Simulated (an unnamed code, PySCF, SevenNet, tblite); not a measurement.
**Bulk modulus B0 of zinc-blende BAs: levels of theory against measurement**

Reference value: 142 GPa (measured, temperature not stated, no zero-point or thermal correction; as tabulated in PMC11618452 (zinc blende boron arsenide), quoting Tian et al.).

```
level (code)                   value (GPa)  cell (Å³/atom)
-----------------------------  -----------  --------------
GFN1-xTB (tblite)                      157           13.09
SevenNet-0                             129           13.96
LDA (unnamed code)                           147           13.25
PBE (unnamed code)                           131           13.90
PBE-D4 (unnamed code)                        140           13.46
PBEsol-D3(BJ) (unnamed code)                 147           13.23
r²SCAN (unnamed code)                        141           13.68
B3LYP (VWN-RPA form) (unnamed code)          132           14.02
Hartree–Fock (unnamed code)                  [?]           14.06
MP2 (PySCF)                            [?]           13.33
CCSD (PySCF)                       146 ± 4           13.47
CCSD(T) (PySCF)                    143 ± 4           13.56
```

### Question
Complete the blanks.

### Answer

- Hartree–Fock (unnamed code), value (GPa): 149
- MP2 (PySCF), value (GPa): 152 ± 5

Differences against the reference: GFN1-xTB +10.6 %, SevenNet-0 -9.2 %, LDA +3.5 %, PBE -7.7 %, PBE-D4 -1.4 %, PBEsol-D3(BJ) +3.5 %, r²SCAN -0.7 %, B3LYP (VWN-RPA form) -7.0 %, Hartree–Fock +4.9 %, MP2 +7.0 %, CCSD +2.8 %, CCSD(T) +0.7 %.

The reference's temperature isn't stated, so close values are not ranked against it.

The reference isn't brought to a static lattice, while the calculations are for one, so the differences are not the levels' errors alone. A static lattice is as a rule stiffer than a warm one, by over a tenth in soft solids.  A ± on a computed value is a rough bar: the spread of its extrapolation, a floor set from checks against published values, or a statistical error. GFN1-xTB: the method was fitted mainly to molecules. GFN1-xTB: the run uses a supercell at the zone centre in place of a k mesh. Each level is taken at its own relaxed cell. Cutoffs and k meshes differ between the levels. The unnamed code's density-functional and Hartree–Fock values are scalar-relativistic unless marked +SOC, with PAW data made under PBE.

Machine-learned potentials (SevenNet-0) are trained on DFT data: a solid inside that data is no test of them.

Differences are worked out from the printed values.
